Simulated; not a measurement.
## Lattice parameter a of some elemental solids other than molecular ones

Method: r²SCAN+rVV10 (PAW). References are measured values corrected to a static lattice or taken at low temperature (these still hold zero-point motion). The table is a random draw of 10 from 29 solids with such references.

Values in Å.

```csv
solid,reference,r²SCAN+rVV10,error (%)
fcc Ir,3.831,3.834,+0.08
antiferromagnetic bcc Cr,2.877,2.944,+2.33
fcc Au,4.062,4.100,+0.94
bcc Li,3.449,3.475,+0.75
diamond-structure Si,5.421,5.436,+0.28
bcc Mo,3.141,3.144,+0.10
bcc Nb,3.294,3.295,+0.03
fcc Ag,4.062,4.076,+0.34
fcc Pd,3.876,3.892,+0.41
fcc Rh,3.794,3.788,-0.16
```

Over these 10 solids the mean error is +0.51 %, the mean absolute error 0.54 % (median 0.31 %), and the worst case antiferromagnetic bcc Cr at +2.33 %; the value is too high in 9 of 10 cases. Over all 29 the mean error is +0.34 % and the mean absolute error 0.68 % (median 0.35 %).

All these references are brought to a static lattice.

Spin–orbit coupling is left out, also for the solids with elements from indium on (fcc Ir, fcc Au); its size isn't shown.

Differences are worked out from the printed values.

Caveats: the commensurate order stands in for chromium's spin-density wave, and the size of the moments varies much between levels (antiferromagnetic bcc Cr). The program's density-functional and Hartree–Fock values are scalar-relativistic unless marked +SOC, with PAW data made under PBE.

The program's runs of these crystals have no spin polarisation, but for antiferromagnetic bcc Cr. A magnetic state wasn't tried for fcc Pd, fcc Rh with meta-GGA or hybrid levels, which favour moments.

Density-functional runs with spin start from opposed moments for antiferromagnetic bcc Cr.

Not in this set, of the elemental solids other than molecular ones with a reference value in our tables and a result at some level: 19 for a reference at room or unstated temperature (hcp Be, hcp Cd, hcp Co, hcp Hf, body-centred tetragonal In and 14 more); 4 for a high-temperature or high-pressure phase (β-phase Mn, bcc Ti, bcc Tl, bcc Zr). These can be a level's worst cases. At least 1 more with a reference value is held back for tests. Layered and molecular crystals are counted apart. The metals Ce to Yb are counted apart.

References as tabulated in Mejia-Rodriguez and Trickey (2018), arXiv:1807.09216; Levämäki et al. (2014), arXiv:1402.3671; Csonka et al. (2009), arXiv:0903.4037.

The program is a code for electronic structure.
